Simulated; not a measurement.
Input:

Input:
```yaml
crystal:
  lattice:
    - [0.0, 3.3176685858, 3.3176685858]
    - [3.3176685858, 0.0, 3.3176685858]
    - [3.3176685858, 3.3176685858, 0.0]
  atoms:
    - { symbol: In, position: [0.0, 0.0, 0.0] }
    - { symbol: Sb, position: [0.75, 0.75, 0.75] }
kpoints:
  mp_grid: { grid: [11, 11, 11] }
  band_path:
    path:
      - [[0.0, 0.0, 0.0], [0.5, 0.0, 0.5], [0.625, 0.25, 0.625]]  # Γ-X-U
      - [[0.375, 0.375, 0.75], [0.0, 0.0, 0.0], [0.5, 0.5, 0.5], [0.5, 0.25, 0.75], [0.5, 0.0, 0.5]]  # K-Γ-L-W-X
    npoints: 18
basis: { xc_grid: 2 }
hamiltonian:
  xc: pbe
  pseudopotentials: { paw: { folder: ./paw }, kind: paw }
scf:
  n_extra_bands: 8
  convergence: { dr2_threshold: 0.0000000001 }
  occupations: { method: gaussian, width: 0.05 }
checkpoint: { write: metal.run }
output:
  forces: true
  stress: true
  eigenvalues: true
  cutoff_correction: 700 eV
  dos:
    e_range: [-15.0, 12.0]
    de: 0.05
    nscf_kmesh: { grid: [16, 16, 16] }
    projected: { site_lists: { cell: [In, Sb] } }
```

Output (shortened):

```
Pseudopotential: In, paw, valence charge 13
Pseudopotential: Sb, paw, valence charge 15
Functional definition: PBE
Crystal: 2 atoms, lattice volume = 73.035 Å³
Basis set: ecut = 420 eV, 1411 PW (Γ), exchange–correlation on 64×64×64 points (8 copies of the dense FFT grid, shifted against one another)
Bands: 22, of which v1, the nominal top of the filled ones, is band 14 counted from 1 (13 counted from 0)
Symmetry: 24 space group operations
Space group: F-43m (ITA 216), of the structure as read, at distance tolerance 4.2e-5 Å
k-points: 56 of 1331 (time reversal used)
SCF iter   1: F=—  HF=-12082.755273 eV  |F-HF|=—  |Δ(HF+E_count)|=         —  Δρ=2.05e-2  dr2=2.62e-1  ethr=3.10e-3  ⟨swp⟩=6.4  Hψ=6719  notcnv=0
preconditioner: auto → none
SCF iter   2: F=—  HF=-12082.738282 eV  |F-HF|=—  |Δ(HF+E_count)|=   1.70e-2  Δρ=9.77e-3  dr2=5.67e-2  ethr=9.35e-4  ⟨swp⟩=2.0  Hψ=1926  notcnv=0  defer=126
SCF iter   3: F=—  HF=-12082.742100 eV  |F-HF|=—  |Δ(HF+E_count)|=   3.82e-3  Δρ=1.91e-3  dr2=3.46e-3  ethr=2.02e-4  ⟨swp⟩=3.0  Hψ=1806  notcnv=0  defer=189
SCF iter   4: F=—  HF=-12082.740970 eV  |F-HF|=—  |Δ(HF+E_count)|=   1.13e-3  Δρ=5.96e-4  dr2=1.60e-4  ethr=1.23e-5  ⟨swp⟩=2.2  Hψ=1805  notcnv=0  defer=189
SCF iter   5: F=—  HF=-12082.740984 eV  |F-HF|=—  |Δ(HF+E_count)|=   1.41e-5  Δρ=1.06e-4  dr2=5.74e-6  ethr=5.70e-7  ⟨swp⟩=2.0  Hψ=1828  notcnv=0  defer=189
SCF iter   6: F=—  HF=-12082.740991 eV  |F-HF|=—  |Δ(HF+E_count)|=   7.04e-6  Δρ=2.46e-5  dr2=5.21e-7  ethr=2.05e-8  ⟨swp⟩=2.1  Hψ=1601  notcnv=0  defer=189
SCF iter   7: F=—  HF=-12082.740988 eV  |F-HF|=—  |Δ(HF+E_count)|=   2.66e-6  Δρ=5.50e-6  dr2=2.11e-8  ethr=1.86e-9  ⟨swp⟩=2.8  Hψ=1783  notcnv=0  defer=189
SCF iter   8: F=—  HF=-12082.740988 eV  |F-HF|=—  |Δ(HF+E_count)|=   5.64e-8  Δρ=8.43e-7  dr2=4.75e-10  ethr=7.55e-11  ⟨swp⟩=2.8  Hψ=1599  notcnv=0  defer=189
SCF iter   9: F=-12082.740988 eV  HF=-12082.740988 eV  |F-HF|=3.64e-12  |Δ(HF+E_count)|=   1.24e-9  Δρ=1.07e-7  dr2=5.68e-12  ethr=1.00e-12  ⟨swp⟩=11.2  Hψ=7053  notcnv=0
SCF 1 converged in 9 iterations: F = -12082.740988 eV  dr2 = 5.68e-12
NSCF: frozen V_eff on 110 k-points
NSCF: frozen V_eff on 145 k-points
SCF converged after 9 iterations
Free energy (F): -12082.740988 eV
Harris-Foulkes:  -12082.740988 eV  (|F-HF|=3.64e-12)
Internal energy: -12082.740929 eV  (E = F + TS)
E sigma→0 (E₀):  -12082.740958 eV
Entropy (-TS):   -0.000059 eV (-0.030 meV/atom)
Estimated correction to a cutoff of 700 eV: -0.001386 eV
Fermi energy:    6.638658 eV
--- Per-component energies (eV) ---
  E_band       = -277.899641
  E_kinetic    = 380.486744
  E_local      = -3212.141727  (includes V_loc(G=0)·N_el)
  E_nonlocal   = 717.567894
  E_hartree    = 1326.074298
  E_xc         = -240.467640
  E_vxc        = -178.467222  (∫ρ·V_xc dr)
  E_paw        = -8754.784986  (= ΣΔE_a)
  E_vpaw       = -637.494328  (= ΣTr[D̂ρ^β])
  E_aug_tail   = 0.000293  (compensation charges beyond the density's cutoff)
  E_ewald      = -2299.475805
  E_smearing   = -0.000059  (= −TS)
  E_closure    =  0.000000  (closes the sum)
  Σ components = -12082.740988   (vs F -12082.740988, Δ=0.00e0)
  [band-id]    e_kinetic+e_local+e_nonlocal+2·e_hartree+e_vxc+e_vpaw+e_augmentation_tail = -277.899750   (vs E_band -277.899641, Δ=-1.09e-4)
--- Forces (eV/Å), atoms counted from 1 ---
  atom   1  In     0.00000000     0.00000000     0.00000000
  atom   2  Sb     0.00000000     0.00000000     0.00000000
  max |Σ_I F_I| component: 1.62e-17 eV/Å
--- Stress (GPa, compression-positive) ---
       -0.000021       0.000000       0.000000
        0.000000      -0.000021       0.000000
        0.000000       0.000000      -0.000021
  P = ⅓ Tr σ =  0.0000 GPa ( 0.000 kbar)
--- Band table (eV; the first three rows and the last of 56) ---
  k-point 0: bands = ["-21.8490", "-21.8490", "-21.8490", "-21.8370", "-21.8370", "-7.8359", "-7.8359", "-7.8359", "-7.7694", "-7.7694", "-3.6641", "6.0319", "6.6232", "6.6232", "6.6232", "9.5986", "9.5986", "9.5986", "12.2954", "14.8732", "14.8732", "15.4249"]
  k-point 1: bands = ["-21.8490", "-21.8489", "-21.8489", "-21.8370", "-21.8370", "-7.8387", "-7.8345", "-7.8345", "-7.7696", "-7.7696", "-3.5965", "5.1411", "6.5206", "6.5206", "7.1992", "9.7272", "9.7461", "9.7461", "12.7143", "14.3234", "14.3234", "15.1321"]
  k-point 2: bands = ["-21.8490", "-21.8488", "-21.8488", "-21.8369", "-21.8369", "-7.8463", "-7.8309", "-7.8309", "-7.7697", "-7.7697", "-3.4007", "3.9591", "6.2854", "6.2854", "7.4222", "10.0689", "10.0689", "10.3609", "13.4498", "13.9142", "13.9142", "14.9840"]
  k-point 55: bands = ["-21.8489", "-21.8485", "-21.8474", "-21.8369", "-21.8361", "-7.8872", "-7.8124", "-7.8042", "-7.7762", "-7.7682", "-1.9495", "1.1278", "3.9337", "4.3899", "9.5396", "10.5183", "11.0652", "11.7633", "14.7796", "15.9668", "16.8693", "17.5372"]
```

Cost: around 50 core-seconds (rough) on shared cores.

The PBE relaxation kept the symmetry of its start. The measured gap is 0.26 eV (E0, Γ; static lattice; as given in arXiv:2302.06325), which this level misses. Spin–orbit coupling is left out wherever it is not named.

Potentials: the earlier of the program's two PAW sets.

The program is a plane-wave DFT code.
